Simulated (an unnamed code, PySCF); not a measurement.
For zinc-blende InSb, PBE+SOC in the unnamed code (PAW) gives:

* **lattice parameter a**: 6.636 Å
* **bulk modulus B0**: 36.3 GPa

Question: What does MP2 (GTH pseudopotentials, Gaussian basis, no spin-orbit coupling, In 4d shell left out of the correlation; PySCF) give for the same quantities?

Answer: 
- lattice constant a: 6.567 Å (falls by 1.0 %)
- bulk modulus: 46.1 GPa (goes up by 27 %)

For comparison: lattice constant a 6.468 Å (measured, static lattice: zero-point anharmonic expansion removed; as tabulated in Mejia-Rodriguez and Trickey (2018), arXiv:1807.09216); bulk modulus 46.1 GPa (measured, 0 K value with the zero-point phonon effect removed; as tabulated in Mejia-Rodriguez and Trickey (2018), arXiv:1807.09216).

Changes are worked out from the printed values.

Unless a cell is named, each level is at its own relaxed cell (PBE+SOC 36.52, MP2 35.40 Å³/atom).

Caveats: the gap of the solid is closed in this run (PBE+SOC). The unnamed code's density-functional and Hartree–Fock values are scalar-relativistic unless marked +SOC, with PAW data made under PBE.

The unnamed code is a first-principles code.
